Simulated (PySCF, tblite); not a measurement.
# Cyclopropenone (C₃H₂O): infrared bands, NMR shifts and spin-spin couplings

What infrared bands, NMR shifts and spin-spin couplings should Cyclopropenone (C₃H₂O) (`O=c1cc1`) show?

Programs: tblite 0.8.0 and PySCF 2.14.0, with density-fitted response routines of our own. Each step states its level of theory. These are calculated values for one molecule in the gas phase, unless marked as measured. Atoms count from 0, in the outputs and in this text.

### Step 1. Starting geometry

6 atoms, charge 0, multiplicity 1; geometry from: GFN2-xTB.

Bonds of the start (Å): O0–C1 1.19, C1–C2 1.43, C2–C3 1.35, C3–C1 1.43, C2–H4 1.07, C3–H5 1.07.

### Step 2. Infrared spectrum with GFN2-xTB

The job: settings as JSON, then the geometry in Å.

```
{"job": {"kind": "ir", "xc": "GFN2-xTB", "basis": "xTB"}, "charge": 0, "multiplicity": 1}
O      2.018723    -0.273985     0.064438
C      0.840768    -0.113796     0.024307
C     -0.499742    -0.612313    -0.031861
C     -0.319116     0.724268    -0.003269
H     -1.226229    -1.393559    -0.069659
H     -0.811283     1.671376    -0.005530
```

**Question.** This job is followed by: GIAO PBE0/pcSseg-1 NMR shielding, non-relativistic, gas phase; B3LYP/pcJ-1 indirect spin-spin coupling, non-relativistic, gas phase. What will the session give for the following? strongest single infrared mode (GFN2-xTB); zero-point energy (GFN2-xTB); 13C shifts against TMS (PBE0/pcSseg-1, means over atoms taken as alike); 1H shifts against TMS (PBE0/pcSseg-1, means over atoms taken as alike); 17O shifts against H2O (PBE0/pcSseg-1); largest coupling of the table (B3LYP/pcJ-1).

As calculated:

```
                                                               quantity                    value
                              strongest single infrared mode (GFN2-xTB)    2078 cm⁻¹, 821 km/mol
                                           zero-point energy (GFN2-xTB)            23.2 kcal/mol
13C shifts against TMS (PBE0/pcSseg-1, means over atoms taken as alike)         172.7, 149.6 ppm
 1H shifts against TMS (PBE0/pcSseg-1, means over atoms taken as alike)                 9.39 ppm
                                 17O shifts against H2O (PBE0/pcSseg-1)                323.9 ppm
                            largest coupling of the table (B3LYP/pcJ-1)  1J(C,H) C2–H4, 217.6 Hz
```

No mode is imaginary among the 12: a minimum at this level. The strongest single mode, at 2078 cm⁻¹, moves mainly C1. GFN2-xTB is a fitted tight-binding method: band positions and strengths are rough. Its intensities can rank the bands wrongly. At PBE0/pcSseg-1: Shielding is most anisotropic at O0 (span 699 ppm, paramagnetic term -385 ppm). In the run at B3LYP/pcJ-1, the largest coupling of the table is C2–H4 (mean over like pairs), 217.6 Hz, of which the Fermi-contact term gives 218.3 Hz.

**Sources of the measured values.**

Millimetre and submillimetre rotational spectroscopy of the gas gives, for the main isotopolog in its ground vibrational state, A₀ = 32040.6859 ± 0.0005 MHz and B₀ = 7825.00076 ± 0.00005 MHz [1]. These constants, like those below, refer to Watson's S reduction, and the uncertainties are one standard deviation [1].

Millimetre spectra of samples with natural isotopic composition give B₀ = 7816.5529 ± 0.0002 MHz with ¹³C at the carbonyl carbon, 7709.4761 ± 0.0001 MHz with ¹³C at one of the CH carbons, and 7344.8771 ± 0.0003 MHz with ¹⁸O [1]. For deuterium-enriched samples, A₀, B₀ and C₀ are 28049.092 ± 0.003, 7510.3156 ± 0.0001 and 5916.1823 ± 0.0001 MHz for the singly deuterated species, and 24535.524 ± 0.001, 7254.9417 ± 0.0001 and 5591.7853 ± 0.0001 MHz for the doubly deuterated one [1].

All these constants are averaged over zero-point vibration. For the main isotopolog, the equilibrium geometry given below implies static A and B values roughly half a per cent above the measured ones, a shift that far exceeds the experimental uncertainties.

A structure fit to the rotational constants of six isotopologs, with vibrational corrections calculated by all-electron MP2, gives semi-empirical equilibrium bond lengths of 120.05 ± 0.12 pm for C=O, 142.87 ± 0.10 pm for C–C, 134.468 ± 0.004 pm for C=C and 107.85 ± 0.02 pm for C–H [1]. The ring angle at the carbonyl carbon is 56.14 ± 0.04°, and the angle between the C–C and C–H bonds at a CH carbon is 153.73 ± 0.03° [1].

This geometry can be compared directly with an optimised structure, but it is not purely experimental, and the standard deviations of the fit may not cover errors in the calculated corrections. The C=O and C–C lengths are the least certain of the four, probably because the carbonyl carbon lies near the centre of mass: ¹³C substitution there lowers B₀ by only 8.448 MHz.

The dipole moment, quoted from earlier work, is 4.39 D and lies along the a axis, which coincides with the CO bond [1].

Sources

[1] "Rotational spectroscopy of isotopic cyclopropenone, $c$-H$_2$C$_3$O, and determination of its equilibrium structure" (2021, arXiv:2102.03570)

Wall time of the runs with 6 atoms in the input, where recorded: PBE0/pcSseg-1 NMR shielding, 5.4 s; B3LYP/pcJ-1 indirect spin-spin coupling, 10 s. They ran on one thread (processor not recorded). This isn't a like-for-like benchmark.
